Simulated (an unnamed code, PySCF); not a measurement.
For zinc-blende InP, PBE (unnamed code, plane waves, PAW) gives:

* **lattice constant a**: 5.959 Å
* **bulk modulus B0**: 59.5 GPa
* **cohesive energy**: 3.14 eV/atom

Task: What does MP2 (GTH pseudopotentials, Gaussian basis, In 4d shell left out of the correlation; PySCF) give for the same quantities?

Result: 
- lattice constant a: 5.966 Å (uncertain by about 0.02 Å, so not distinguishable from PBE's)
- bulk modulus: 69.8 GPa (goes up by 17 %)
- cohesive energy: 3.53 eV/atom (grows by 0.39 eV/atom; uncertain by about 0.12 eV/atom)

For comparison: lattice constant a 5.858 Å (measured, static lattice: zero-point anharmonic expansion removed; as tabulated in Mejia-Rodriguez and Trickey (2018), arXiv:1807.09216); bulk modulus 72 GPa (measured, 0 K value with the zero-point phonon effect removed; as tabulated in Mejia-Rodriguez and Trickey (2018), arXiv:1807.09216).

Changes are worked out from the printed values.

Unless a cell is named, each level is at its own relaxed cell (PBE 26.45, MP2 26.55 Å³/atom).

Levels without +SOC leave out spin–orbit coupling, which shifts energies and cells of such heavy elements.

The unnamed code's density-functional and Hartree–Fock values are scalar-relativistic unless marked +SOC, with PAW data made under PBE.
